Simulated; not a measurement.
System: 1T (CdI2-type) ZrS2. Method: PBE0-D4 (plane waves, PAW).

Settings: plane-wave cutoff 500 eV, 12×12×4 k mesh (along the axes of the cell as run), gaussian smearing 0.02 eV, scalar-relativistic PAW data made under PBE.

Computed at the level's own relaxed cell.

### Question
Give the computed equilibrium volume per atom, lattice constant a and c axis length.

### Answer

equilibrium volume per atom: 22.33 Å³/atom
lattice constant a: 3.646 Å
c axis length: 5.817 Å

Measured, for comparison: lattice constant a 3.662 Å (temperature not stated, not corrected to a static lattice; as tabulated in Björkman (2014), arXiv:1406.2436); lattice parameter c 5.805 Å (temperature not stated, zero-point anharmonic expansion removed (computed with revB86b-DF2); no thermal correction; as tabulated in Björkman (2014), arXiv:1406.2436). Computed (rounded) less measured: lattice constant a -0.4 %, lattice parameter c +0.2 %. A static lattice is as a rule a little smaller and stiffer than an uncorrected measurement, which narrows the difference in the lattice constant a and would widen misses of the other sign.

Static lattice: no zero-point or thermal effects.

Cost on a shared machine: around 21 core-minutes (rough).

The program is a first-principles code.
